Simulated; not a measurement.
# Property card for Pb

Pb:
```xyz
1
Lattice="0.0000 2.5206 2.5206 2.5206 0.0000 2.5206 2.5206 2.5206 0.0000" Properties=species:S:1:pos:R:3 pbc="T T T"
Pb     0.0000     0.0000     0.0000
```

Space group Fm-3m (No. 225), fcc (Cu type); conventional cell a = 5.0412 Å, b = 5.0412 Å, c = 5.0412 Å, α = 90.00°, β = 90.00°, γ = 90.00°.

Method: DFT-PBE with PAW potentials. Geometry: relaxed at this level of theory. Other levels are named where they apply.

### Cell and energy

```yaml
volume_per_atom: 32.03 Å³
density: 10.74 g/cm³
```

### Electronic structure

```yaml
electronic_character: metallic (no gap)
Density of states at the Fermi level: 0.53 states/eV per atom (mean over ±0.08 eV)
```

### Mechanics

```yaml
Bulk modulus (Birch–Murnaghan fit): 39.6 GPa
Pressure derivative B′: 4.7
Elastic constants (relaxed ions, GPa): C11 = 47.2, C12 = 35.5, C44 = 16.3
mechanical_stability: stable (all eigenvalues of C positive)
hill_bulk_and_shear_moduli: 39.4 and 10.8 GPa
Young's modulus: 29.8 GPa
Poisson's ratio: 0.37
debye_temperature_from_the_elastic_constants: 106 K
```

Measured values beside these (the calculation is for a static lattice, so differences also hold thermal and zero-point effects unless the basis says static lattice):

| quantity | measured | PBE | basis and source |
|---|---|---|---|
| a (Å) | 4.902 | 5.041 | static lattice; 0 K; as given in Gábor I. Csonka, John P. Perdew, Adrienn Ruzsinszky et al., Physical Review B (2009), arXiv:0903.4037 |
| B₀ (GPa) | 47.0 | 39.6 | static lattice; 0 K; corrected for temperature and zero-point phonon effects; as given in H. Levämäki, M. P. J. Punkkinen, K. Kokko et al., Physical Review B (2014), arXiv:1402.3671 |
| C11 (GPa) | 50.0 | 47.2 | temperature not stated; as given in Tobias Brink, Lena Langenohl, Hanna Bishara et al., Physical review. B. (2023), arXiv:2211.14170 |
| C12 (GPa) | 42.0 | 35.5 | temperature not stated; as given in Tobias Brink, Lena Langenohl, Hanna Bishara et al., Physical review. B. (2023), arXiv:2211.14170 |
| C44 (GPa) | 15.0 | 16.3 | temperature not stated; as given in Tobias Brink, Lena Langenohl, Hanna Bishara et al., Physical review. B. (2023), arXiv:2211.14170 |

Symmetry was held in the PBE relaxation. As this level gives no gap, shear constants depend on the k-mesh and smearing (Fermi–Dirac, 0.1 eV here). Spin–orbit coupling is left out wherever it is not named.

Potentials: the earlier of the program's two PAW sets.
